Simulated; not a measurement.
**MgNaH (singlet): correlated methods under varied settings at angle Na1–Mg2–H3 = 103.3°**

Aim: run MgNaH (singlet) at one geometry under a spread of methods and options, and see what each costs and gives.

Method: the settings change from run to run; program: unnamed code, Gaussian basis.

26 further runs of the same task are left out: 14 for a known fault of the program, 9 that didn't finish, 3 set aside as unsound or not needed. Runs told in other sessions of the task aren't counted.

### Step 1. The geometry

The geometry derives from a PBE0/def2-TZVP stationary point (not a proven minimum). One angle is set to the value named; bond lengths are kept.

3 atoms, charge 0, spin multiplicity 1.

Atoms are counted from 1 here; the program's logs count them from 0.

Bond lengths: Na1–Mg2 3.016 Å, Mg2–H3 1.747 Å. Angles: Na1–Mg2–H3 103.3°.

### Step 2. NEVPT2(4,2)/STO-3G

The input, in.yaml:

```yaml
crystal:
  periodic: [false, false, false]
  atoms:
    - {symbol: Na, position_ang: [0.958069, 0.000000, 1.268143]}
    - {symbol: Mg, position_ang: [-0.913311, 0.000000, -1.097189]}
    - {symbol: H, position_ang: [0.170887, 0.000000, -2.467561]}
basis:
  gaussian: {orbitals: STO-3G}
correlation: {method: sc_nevpt2, electrons: outside_noble_gas, active_space: {window: {electrons: 4, orbitals: 2}}}
```

Run with:

```console
dft run in.yaml --threads 1 --pin off --events-out ev --progress --plain --max-ram 2393MiB
```

Output:

```text
Functional definition: HF
  name "HF"
  cite "Fock, Z. Phys. 61, 126 (1930) doi:10.1007/BF01340294"
  parent pbe
  exchange = exact_x
  correlation = 0
177 factors; integrals over basis functions are off by at most 2.8e-4 eV
mean field evaluation 1: about -9719.1992 eV, gradient 1.7e1 eV
mean field evaluation 2: about -9719.2311 eV, gradient 1.7e1 eV
mean field evaluation 4: about -9721.4858 eV, gradient 1.6e0 eV
mean field evaluation 8: about -9721.5084 eV, gradient 7.2e-4 eV
mean field -9721.50836859 eV, -357.2588430707 hartree, gradient 1.0e-6 eV, S^2 0.000000; 0 other end points of the search recorded, 0 dependent functions left out; unrestricted orbitals would lower it
reference -9721.50836859 eV, -357.2588430707 hartree; 12, 12 occupied and 7, 7 virtual orbitals, 177 factors
state -9721.50836859 eV, -357.2588430707 hartree
state -9721.50836859 eV, -357.2588430707 hartree; corrected -9722.12339925 eV, -357.2814450307 hartree
Total energy: -9722.12339925 eV, -357.2814450307 hartree
```

It took 0.15 s on 1 thread of Intel Xeon at 2.60GHz, shared host.

From the report: 1 determinant; active occupations 2.00, 2.00.

### Step 3. MP2 on UHF/6-31G*

The input, in.yaml:

```yaml
crystal:
  periodic: [false, false, false]
  atoms:
    - {symbol: Na, position_ang: [0.958069, 0.000000, 1.268143]}
    - {symbol: Mg, position_ang: [-0.913311, 0.000000, -1.097189]}
    - {symbol: H, position_ang: [0.170887, 0.000000, -2.467561]}
basis:
  gaussian: {orbitals: "6-31G*"}
magnetization: {spin_polarized: true, initial_magnetization: 0}
correlation: {method: mp2, electrons: outside_noble_gas}
```

Launched as before.

Output:

```text
Functional definition: HF
  name "HF"
  cite "Fock, Z. Phys. 61, 126 (1930) doi:10.1007/BF01340294"
  parent pbe
  exchange = exact_x
  correlation = 0
328 factors; integrals over basis functions are off by at most 8.4e-4 eV
mean field evaluation 1: about -9849.2170 eV, gradient 5.1e0 eV
mean field evaluation 2: about -9849.2428 eV, gradient 5.1e0 eV
mean field evaluation 4: about -9849.7377 eV, gradient 3.8e-1 eV
mean field evaluation 8: about -9849.7423 eV, gradient 4.7e-4 eV
mean field evaluation 16: about -9849.9000 eV, gradient 2.4e-2 eV
mean field evaluation 32: about -9849.5337 eV, gradient 3.4e0 eV
mean field -9849.90002542 eV, -361.9771494320 hartree, gradient 2.4e-6 eV, S^2 0.567591; 7 other end points of the search recorded, 0 dependent functions left out
10 core orbitals not correlated: weight in the atoms' cores, before any rotation towards them, 1.000 or more for the frozen orbitals, at most 0.000 for the correlated occupied ones
reference -9849.90002542 eV, -361.9771494320 hartree; 2, 2 occupied and 28, 28 virtual orbitals, 328 factors
second order -0.76666464 eV of doubles, -0.00000000 eV of singles
Total energy: -9850.66669006 eV, -362.0053238380 hartree
```

It took 0.57 s on 1 thread of Intel Xeon at 2.60GHz, shared host.

From the report: ⟨S²⟩ of the determinant 0.568 (pure singlet: 0.00). The determinant of MP2 (⟨S²⟩ 0.57) is far from a pure spin state, so its energy mixes those of several spin states; that is harmless only where they are near-degenerate.

### Step 4. NEVPT4(SD)(2,6)/6-31G

The input, in.yaml:

```yaml
crystal:
  periodic: [false, false, false]
  atoms:
    - {symbol: Na, position_ang: [0.958069, 0.000000, 1.268143]}
    - {symbol: Mg, position_ang: [-0.913311, 0.000000, -1.097189]}
    - {symbol: H, position_ang: [0.170887, 0.000000, -2.467561]}
basis:
  gaussian: {orbitals: 6-31G}
correlation: {method: fic_nevpt4_sd, electrons: outside_noble_gas, active_space: {window: {electrons: 2, orbitals: 6}, states: [{multiplicity: 1, weights: [1, 1, 1, 0.5]}]}}
```

Launched as before.

Output:

```text
Functional definition: HF
  name "HF"
  cite "Fock, Z. Phys. 61, 126 (1930) doi:10.1007/BF01340294"
  parent pbe
  exchange = exact_x
  correlation = 0
537 factors; integrals over basis functions are off by at most 1.4e-7 eV
mean field evaluation 1: about -9849.0876 eV, gradient 6.7e0 eV
mean field evaluation 2: about -9849.1150 eV, gradient 6.8e0 eV
mean field evaluation 4: about -9849.5917 eV, gradient 4.8e-1 eV
mean field evaluation 8: about -9849.5961 eV, gradient 6.2e-4 eV
mean field -9849.59605468 eV, -361.9659787136 hartree, gradient 3.1e-6 eV, S^2 0.000000; 0 other end points of the search recorded, 0 dependent functions left out; unrestricted orbitals would lower it
reference -9849.59605468 eV, -361.9659787136 hartree; 12, 12 occupied and 16, 16 virtual orbitals, 537 factors
state -9850.07059344 eV, -361.9834176913 hartree
state -9848.21251749 eV, -361.9151346596 hartree
state -9847.48534666 eV, -361.8884116246 hartree
state -9847.20905001 eV, -361.8782579098 hartree
state -9850.07059344 eV, -361.9834176913 hartree; corrected -9850.79451324 eV, -362.0100212533 hartree
state -9848.21251749 eV, -361.9151346596 hartree; corrected -9849.03417723 eV, -361.9453300979 hartree
state -9847.48534666 eV, -361.8884116246 hartree; corrected -9848.30744948 eV, -361.9186233460 hartree
state -9847.20905001 eV, -361.8782579098 hartree; corrected -9848.19160166 eV, -361.9143660168 hartree
Total energy: -9849.20912594 eV, -361.9517593445 hartree
```

It took 2 s on 1 thread of Intel Xeon at 2.60GHz, shared host.

From the report: 26 determinants; active occupations (of the averaged states) 1.17, 0.38, 0.29, 0.13, 0.02, 0.01.

### Step 5. CCSDT(Q)/pcseg-2

The input, in.yaml:

```yaml
crystal:
  periodic: [false, false, false]
  atoms:
    - {symbol: Na, position_ang: [0.958069, 0.000000, 1.268143]}
    - {symbol: Mg, position_ang: [-0.913311, 0.000000, -1.097189]}
    - {symbol: H, position_ang: [0.170887, 0.000000, -2.467561]}
basis:
  gaussian: {orbitals: pcseg-2}
magnetization: {spin_polarized: true, initial_magnetization: 0}
hamiltonian: {xc: {name: PBE}}
correlation: {method: ccsdt_q, electrons: outside_noble_gas}
```

The command is unchanged.

Output:

```text
Functional definition: PBE
  name "PBE"
  cite "Perdew, Burke & Ernzerhof, Phys. Rev. Lett. 77, 3865 (1996) doi:10.1103/PhysRevLett.77.3865"
  parent pbe
  parameter kappa = 0.804
  parameter beta = 0.06672455060314922
  exchange = pbe_x(kappa = kappa, mu = beta*pi^2/3)
  correlation = pbe_c(beta = beta)
735 factors; integrals over basis functions are off by at most 2.2e-7 eV
mean field evaluation 1: about -9867.9453 eV, gradient 1.2e1 eV
mean field evaluation 2: about -9867.9392 eV, gradient 1.2e1 eV
mean field evaluation 4: about -9868.8473 eV, gradient 4.8e0 eV
mean field evaluation 8: about -9869.5285 eV, gradient 4.4e-1 eV
mean field evaluation 16: about -9869.5331 eV, gradient 1.1e-5 eV
mean field evaluation 32: about -9869.5329 eV, gradient 2.9e-2 eV
mean field evaluation 64: about -9869.1867 eV, gradient 1.5e0 eV
mean field evaluation 96: about -9848.2748 eV, gradient 1.2e1 eV
mean field -9869.53307887 eV, -362.6986508385 hartree, gradient 2.4e-6 eV, S^2 0.000000; 6 other end points of the search recorded, 0 dependent functions left out
10 core orbitals not correlated: weight in the atoms' cores, before any rotation towards them, 1.000 or more for the frozen orbitals, at most 0.000 for the correlated occupied ones
reference -9849.82418609 eV, -361.9743623882 hartree; 2, 2 occupied and 40, 40 virtual orbitals, 735 factors
second order -1.39475266 eV of doubles, -0.13105216 eV of singles
cycle   1  -1.78970564 eV  change   -2.7e-1 eV  update   7.2e-2
cycle   2  -1.97094223 eV  change   -1.8e-1 eV  update   3.7e-2
cycle   3  -2.00238198 eV  change   -3.1e-2 eV  update   1.6e-2
cycle   4  -1.99979179 eV  change    2.6e-3 eV  update   6.7e-3
cycle   5  -2.00241090 eV  change   -2.6e-3 eV  update   3.3e-3
cycle   6  -2.00259730 eV  change   -1.9e-4 eV  update   1.6e-3
cycle   7  -2.00230382 eV  change    2.9e-4 eV  update   7.3e-4
cycle   8  -2.00250161 eV  change   -2.0e-4 eV  update   3.1e-4
cycle   9  -2.00257507 eV  change   -7.3e-5 eV  update   1.3e-4
cycle  10  -2.00253491 eV  change    4.0e-5 eV  update   5.5e-5
cycle  11  -2.00252448 eV  change    1.0e-5 eV  update   2.5e-5
cycle  12  -2.00252319 eV  change    1.3e-6 eV  update   9.7e-6
cycle  13  -2.00252652 eV  change   -3.3e-6 eV  update   5.0e-6
cycle  14  -2.00252957 eV  change   -3.0e-6 eV  update   2.4e-6
cycle  15  -2.00253026 eV  change   -6.9e-7 eV  update   1.3e-6
cycle  16  -2.00253005 eV  change    2.1e-7 eV  update   7.7e-7
cycle  17  -2.00252970 eV  change    3.4e-7 eV  update   4.7e-7
perturbative correction -0.00114027 eV, -0.0000419043 hartree
Total energy: -9851.82785607 eV, -362.0479959017 hartree
```

Run time: 11 s. Hardware: 1 thread of Intel Xeon at 2.60GHz, shared host.

From the report: ⟨S²⟩ of the determinant 0.000 (pure singlet: 0.00); correlation -2.0037 eV; T1 0.040; largest double amplitude 0.14. The orbitals are Kohn-Sham ones, so correlation energy and T1 don't compare with those on Hartree-Fock orbitals.

### Step 6. CCSDT(Q)/B on UHF/def2-SVPD

in.yaml: that of step 5 with these lines changed.

```diff
@@ -7,5 +7,5 @@
 basis:
-  gaussian: {orbitals: pcseg-2}
+  gaussian: {orbitals: def2-SVPD}
 magnetization: {spin_polarized: true, initial_magnetization: 0}
-hamiltonian: {xc: {name: PBE}}
-correlation: {method: ccsdt_q, electrons: outside_noble_gas}
+correlation: {method: ccsdt_q_b, electrons: outside_noble_gas}
+output: {forces: true}
```

The command is unchanged.

Output:

```text
Functional definition: HF
  name "HF"
  cite "Fock, Z. Phys. 61, 126 (1930) doi:10.1007/BF01340294"
  parent pbe
  exchange = exact_x
  correlation = 0
698 factors; integrals over basis functions are off by at most 2.1e-7 eV
mean field evaluation 1: about -9846.3213 eV, gradient 5.0e0 eV
mean field evaluation 2: about -9846.3461 eV, gradient 5.1e0 eV
mean field evaluation 4: about -9846.8400 eV, gradient 3.6e-1 eV
mean field evaluation 8: about -9846.8454 eV, gradient 4.3e-4 eV
mean field evaluation 16: about -9846.8331 eV, gradient 2.5e-1 eV
mean field evaluation 32: about -9846.9831 eV, gradient 1.4e-4 eV
mean field evaluation 64: about -9846.9741 eV, gradient 4.4e-1 eV
mean field evaluation 96: about -9846.4924 eV, gradient 2.8e0 eV
mean field evaluation 128: about -9839.9994 eV, gradient 8.2e0 eV
mean field evaluation 160: about -9846.9232 eV, gradient 6.3e-1 eV
mean field evaluation 192: about -9846.9831 eV, gradient 1.7e-3 eV
mean field evaluation 224: about -9845.7821 eV, gradient 9.5e-1 eV
mean field evaluation 256: about -9845.1139 eV, gradient 7.4e-1 eV
mean field evaluation 288: about -9843.1338 eV, gradient 5.3e0 eV
mean field evaluation 320: about -9843.9017 eV, gradient 1.9e0 eV
mean field evaluation 352: about -9843.6704 eV, gradient 3.1e0 eV
mean field evaluation 384: about -9844.4389 eV, gradient 5.9e-1 eV
mean field evaluation 416: about -9843.9755 eV, gradient 3.9e0 eV
mean field evaluation 448: about -9845.9058 eV, gradient 4.6e-3 eV
mean field evaluation 480: about -9844.7869 eV, gradient 4.2e0 eV
mean field evaluation 512: about -9844.0358 eV, gradient 7.3e-2 eV
mean field evaluation 544: about -9845.9056 eV, gradient 4.3e-2 eV
mean field evaluation 576: about -9845.2316 eV, gradient 4.0e-4 eV
mean field evaluation 608: about -9844.0360 eV, gradient 5.7e-3 eV
mean field evaluation 640: about -9846.8082 eV, gradient 1.5e-1 eV
mean field -9846.98307524 eV, -361.8699534901 hartree, gradient 5.9e-6 eV, S^2 0.543678; 15 other end points of the search recorded, 0 dependent functions left out
determinant -9846.98307524 eV, -361.8699534901 hartree, with singles and doubles -9848.61131154 eV, -361.9297900704 hartree
determinant -9845.90577580 eV, -361.8303634659 hartree, with singles and doubles -9847.41843999 eV, -361.8859528497 hartree
determinant -9845.23163054 eV, -361.8055890848 hartree, with singles and doubles -9846.85133696 eV, -361.8651121977 hartree
determinant -9844.43335789 eV, -361.7762531060 hartree, with singles and doubles -9845.74969079 eV, -361.8246274476 hartree
determinant -9844.03598466 eV, -361.7616499091 hartree, with singles and doubles -9845.36824650 eV, -361.8106096287 hartree
determinant -9846.84541053 eV, -361.8648944055 hartree, with singles and doubles -9848.65801039 eV, -361.9315062217 hartree
10 core orbitals not correlated: weight in the atoms' cores, before any rotation towards them, 1.000 or more for the frozen orbitals, at most 0.000 for the correlated occupied ones
reference -9846.98307524 eV, -361.8699534901 hartree; 2, 2 occupied and 35, 35 virtual orbitals, 698 factors
second order -0.98658961 eV of doubles, -0.00000000 eV of singles
cycle   1  -1.25651714 eV  change   -2.7e-1 eV  update   7.4e-2
cycle   2  -1.46483598 eV  change   -2.1e-1 eV  update   5.3e-2
cycle   3  -1.53614430 eV  change   -7.1e-2 eV  update   3.9e-2
cycle   4  -1.58678930 eV  change   -5.1e-2 eV  update   2.7e-2
cycle   5  -1.63571886 eV  change   -4.9e-2 eV  update   2.0e-2
cycle   6  -1.66199434 eV  change   -2.6e-2 eV  update   1.2e-2
cycle   7  -1.67221635 eV  change   -1.0e-2 eV  update   6.3e-3
cycle   8  -1.67329711 eV  change   -1.1e-3 eV  update   2.7e-3
cycle   9  -1.67423788 eV  change   -9.4e-4 eV  update   1.3e-3
cycle  10  -1.67470317 eV  change   -4.7e-4 eV  update   6.1e-4
cycle  11  -1.67450557 eV  change    2.0e-4 eV  update   3.1e-4
cycle  12  -1.67453425 eV  change   -2.9e-5 eV  update   1.6e-4
cycle  13  -1.67459851 eV  change   -6.4e-5 eV  update   9.3e-5
cycle  14  -1.67458066 eV  change    1.8e-5 eV  update   4.7e-5
cycle  15  -1.67457365 eV  change    7.0e-6 eV  update   2.9e-5
cycle  16  -1.67456311 eV  change    1.1e-5 eV  update   1.6e-5
cycle  17  -1.67456367 eV  change   -5.6e-7 eV  update   8.0e-6
cycle  18  -1.67456737 eV  change   -3.7e-6 eV  update   4.5e-6
cycle  19  -1.67456785 eV  change   -4.7e-7 eV  update   1.9e-6
cycle  20  -1.67456793 eV  change   -8.3e-8 eV  update   1.1e-6
cycle  21  -1.67456807 eV  change   -1.4e-7 eV  update   7.5e-7
cycle  22  -1.67456840 eV  change   -3.3e-7 eV  update   4.6e-7
cycle  23  -1.67456890 eV  change   -5.1e-7 eV  update   3.1e-7
cycle  24  -1.67456927 eV  change   -3.7e-7 eV  update   2.2e-7
cycle  25  -1.67456947 eV  change   -2.0e-7 eV  update   1.6e-7
cycle  26  -1.67456960 eV  change   -1.3e-7 eV  update   1.1e-7
perturbative correction -0.00156178 eV, -0.0000573942 hartree
the calculation of the forces begins
Total energy: -9848.65920661 eV, -361.9315501820 hartree
Atom 0 at     0.958069     0.000000     1.268143 Å, force    -0.065479    -0.000000     0.269700 eV/Å
Atom 1 at    -0.913311     0.000000    -1.097189 Å, force     0.184998     0.000000     0.187601 eV/Å
Atom 2 at     0.170887     0.000000    -2.467561 Å, force    -0.119519    -0.000000    -0.457301 eV/Å
Dipole moment:     0.529419    -0.000000     0.845851 e Å
```

Wall time 25 s (1 thread of Intel Xeon at 2.60GHz, shared host); peak memory 0.51 GiB.

From the report: ⟨S²⟩ of the determinant 0.544 (pure singlet: 0.00); correlation -1.6761 eV; T1 0.171; largest double amplitude 0.12. The determinant of CCSDT(Q)/B (⟨S²⟩ 0.54) is far from a pure spin state, so its energy mixes those of several spin states; high orders of coupled cluster remove much of that, low ones don't.

### Step 7. All runs side by side

```tsv
level	correlated	functions	energy (eV)	time
NEVPT2(4,2)/STO-3G	outside noble gas	19	-9722.1234	0.15 s
MP2 on UHF/6-31G*	outside noble gas	40	-9850.6667	0.57 s
NEVPT4(SD)(2,6)/6-31G (mean of several states)	outside noble gas	28	-9849.2091	2 s
CCSDT(Q)/pcseg-2 (on PBE orbitals)	outside noble gas	52	-9851.8279	11 s
CCSDT(Q)/B on UHF/def2-SVPD	outside noble gas	47	-9848.6592	25 s
```

### Step 8. Outcome

| quantity | value |
| --- | --- |
| runs | 5 |
| quickest | NEVPT2(4,2)/STO-3G, 0.15 s |
| slowest | CCSDT(Q)/B on UHF/def2-SVPD, 25 s |

**Reading.** Total energies in different bases, with other cores or another treatment of relativity can't be set against each other. CCSDT(Q)/B on UHF/def2-SVPD took 167 times as long as NEVPT2(4,2)/STO-3G; the jobs differ in more than the method.
